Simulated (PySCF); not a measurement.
# MgH (SMILES [MgH]): UBLYP/cc-pVTZ

What is the vertical ionisation energy of MgH at UBLYP/cc-pVTZ? The job is set up through a Python script.

The results are computed with PySCF 2.14.0.

2 further runs of the same task are left out: 2 set aside as unsound or not needed.

**1. The molecule**

MgH: 2 atoms, total charge 0, spin state doublet. SMILES: `[MgH]`. The shape is that of a PBE0-D4/def2-TZVP optimisation.

Bond lengths: Mg1–H2 1.743 Å.

**2. A single-point energy at UBLYP/cc-pVTZ**

run.py

```python
# [MgH]
from pyscf import gto, dft

mol = gto.Mole()
mol.atom = '''
Mg    -1.403443     0.460772    -0.728905
H      1.403443    -0.460772     0.728905
'''
mol.basis = 'cc-pvtz'
mol.verbose = 4
mol.spin = 1
mol.max_memory = 1860
mol.unit = 'bohr'
mol.build()

mf = dft.UKS(mol, xc='blyp')
mf.grids.level = 5
mf.conv_tol = 1e-10
mf.kernel()
if not mf.converged:
    mf = mf.newton().run(mf.mo_coeff, mf.mo_occ)

etot = mf.e_tot
print('E = %.10f Eh' % etot)
```

Command:

```bash
$ OMP_NUM_THREADS=1 python run.py
```

Log:

```text
PySCF version 2.14.0

[INPUT] num. atoms = 2
[INPUT] num. electrons = 13
[INPUT] charge = 0
[INPUT] spin (= nelec alpha-beta = 2S) = 1
[INPUT] symmetry False subgroup None
[INPUT] Mole.unit = bohr
[INPUT] Symbol           X                Y                Z      unit          X                Y                Z       unit  Magmom
[INPUT]  1 Mg    -0.742670052425   0.243830041830  -0.385719914926 AA   -1.403443000000   0.460772000000  -0.728905000000 Bohr   0.0
[INPUT]  2 H      0.742670052425  -0.243830041830   0.385719914926 AA    1.403443000000  -0.460772000000   0.728905000000 Bohr   0.0

nuclear repulsion = 3.64254643552513
number of shells = 15
number of NR pGTOs = 78
number of NR cGTOs = 48
basis = cc-pvtz
ecp = {}

[... 36 lines left out ...]
WARN: HOMO -0.126238420310337 >= LUMO -0.126238420310339
[... 38 lines left out ...]
converged SCF energy = -200.633174244067  <S^2> = 0.75335582  2S+1 = 2.003353
E = -200.6331742441 Eh
```

Wall time 2.6 s (1 thread of Arm Neoverse V2, shared host); peak memory 0.25 GiB.

**3. The singlet cation**

input.xyz

```xyz
2

Mg    -0.742670     0.243830    -0.385720
H      0.742670    -0.243830     0.385720
```

job.py

```python
from pyscf import gto, dft

molecule = gto.M(
    atom='input.xyz',
    charge=1,
    max_memory=1860,
    basis='cc-pvtz',
    verbose=4,
)

ks = dft.RKS(molecule, xc='blyp')
ks.conv_tol = 1e-10
ks.grids.level = 5
ks.kernel()
if not ks.converged:
    ks = ks.newton().run(ks.mo_coeff, ks.mo_occ)

e_final = ks.e_tot
print(f'total energy: {e_final:.8f} hartree')
```

Command:

```bash
$ OMP_NUM_THREADS=1 python job.py
```

Log:

```text
PySCF version 2.14.0

[INPUT] num. atoms = 2
[INPUT] num. electrons = 12
[INPUT] charge = 1
[INPUT] spin (= nelec alpha-beta = 2S) = 0
[INPUT] symmetry False subgroup None
[INPUT] Mole.unit = angstrom
[INPUT] Symbol           X                Y                Z      unit          X                Y                Z       unit  Magmom
[INPUT]  1 Mg    -0.742670000000   0.243830000000  -0.385720000000 AA   -1.403442900931   0.460771920953  -0.728905160767 Bohr   0.0
[INPUT]  2 H      0.742670000000  -0.243830000000   0.385720000000 AA    1.403442900931  -0.460771920953   0.728905160767 Bohr   0.0

nuclear repulsion = 3.64254651376145
number of shells = 15
number of NR pGTOs = 78
number of NR cGTOs = 48
basis = cc-pvtz
ecp = {}

******** <class 'pyscf.dft.rks.RKS'> ********
method = RKS
initial guess = minao
damping factor = 0
level_shift factor = 0
DIIS = <class 'pyscf.scf.diis.CDIIS'>
diis_start_cycle = 1
diis_space = 8
diis_damp = 0
SCF conv_tol = 1e-10
SCF conv_tol_grad = None
SCF max_cycles = 50
direct_scf = True
direct_scf_tol = 1e-13
XC library pyscf.dft.libxc version 7.0.0
    S. Lehtola, C. Steigemann, M. J.T. Oliveira, and M. A.L. Marques.,  SoftwareX 7, 1–5 (2018)
XC functionals = blyp
    A. D. Becke.,  Phys. Rev. A 38, 3098 (1988)
    C. Lee, W. Yang, and R. G. Parr.,  Phys. Rev. B 37, 785 (1988)
    B. Miehlich, A. Savin, H. Stoll, and H. Preuss.,  Chem. Phys. Lett. 157, 200 (1989)
radial grids:
    Treutler-Ahlrichs [JCP 102, 346 (1995); DOI:10.1063/1.469408] (M4) radial grids

becke partition: Becke, JCP 88, 2547 (1988); DOI:10.1063/1.454033
pruning grids: <function nwchem_prune>
grids dens level: 5
symmetrized grids: False
atomic radii adjust function: <function treutler_atomic_radii_adjust>
small_rho_cutoff = 0
Set gradient conv threshold to 1e-05
Initial guess from minao.
tot grids = 65184
init E= -200.582020778335
  HOMO = -0.294484945104673  LUMO = -0.126238419478993  gap/eV = 4.57822
cycle= 1 E= -200.342716032546  delta_E= 0.239  |g|= 0.228  |ddm|= 1.06
  HOMO = -0.460847241540108  LUMO = -0.352818071265912  gap/eV = 2.93962
cycle= 2 E= -200.184684738714  delta_E= 0.158  |g|= 0.44  |ddm|= 1.06
  HOMO = -0.504185227327596  LUMO = -0.364167048775934  gap/eV = 3.81009
cycle= 3 E= -200.374924184196  delta_E= -0.19  |g|= 0.0575  |ddm|= 0.787
  HOMO = -0.484333838355737  LUMO = -0.361680514286015  gap/eV = 3.33757
cycle= 4 E= -200.37747286656  delta_E= -0.00255  |g|= 0.00814  |ddm|= 0.0903
  HOMO = -0.486884939544902  LUMO = -0.365022964315482  gap/eV = 3.31603
cycle= 5 E= -200.377495920596  delta_E= -2.31e-05  |g|= 0.00229  |ddm|= 0.0152
  HOMO = -0.486741966217677  LUMO = -0.365303402249689  gap/eV = 3.30451
cycle= 6 E= -200.377500517559  delta_E= -4.6e-06  |g|= 0.00019  |ddm|= 0.00372
  HOMO = -0.486778279621135  LUMO = -0.365349478808199  gap/eV = 3.30425
cycle= 7 E= -200.377500542972  delta_E= -2.54e-08  |g|= 1.99e-05  |ddm|= 0.000325
  HOMO = -0.486780626219655  LUMO = -0.365347938298644  gap/eV = 3.30435
cycle= 8 E= -200.377500543324  delta_E= -3.52e-10  |g|= 6.66e-07  |ddm|= 3.01e-05
  HOMO = -0.486780608079235  LUMO = -0.365347755154302  gap/eV = 3.30436
cycle= 9 E= -200.377500543324  delta_E= 1.42e-13  |g|= 5.63e-08  |ddm|= 1.02e-06
  HOMO = -0.486780632846903  LUMO = -0.365347748958056  gap/eV = 3.30436
Extra cycle  E= -200.377500543324  delta_E= 1.42e-13  |g|= 1.31e-07  |ddm|= 2.72e-07
converged SCF energy = -200.377500543324
total energy: -200.37750054 hartree
```

It took 1.7 s on 1 thread of Arm Neoverse V2, shared host; peak memory 0.24 GiB.

**4. Outcome**

Level: UBLYP/cc-pVTZ.

| quantity | value |
| --- | --- |
| doublet MgH: total energy | -200.63317 Eh |
| doublet MgH: dipole moment | 1.21 D |
| doublet MgH: HOMO energy (highest over α and β) | -3.93 eV |
| doublet MgH: LUMO energy (lowest over α and β) | -2.84 eV |
| doublet MgH: ⟨S²⟩ | 0.753 |
| singlet cation: total energy | -200.37750 Eh |
| singlet cation: HOMO energy | -13.25 eV |
| singlet cation: LUMO energy | -9.94 eV |
| singlet cation: HOMO–LUMO gap | 3.30 eV |
| vertical ionisation energy (to the singlet cation) | 6.957 eV |

**Reading.** The vertical ionisation energy comes to 6.96 eV (160 kcal/mol). 
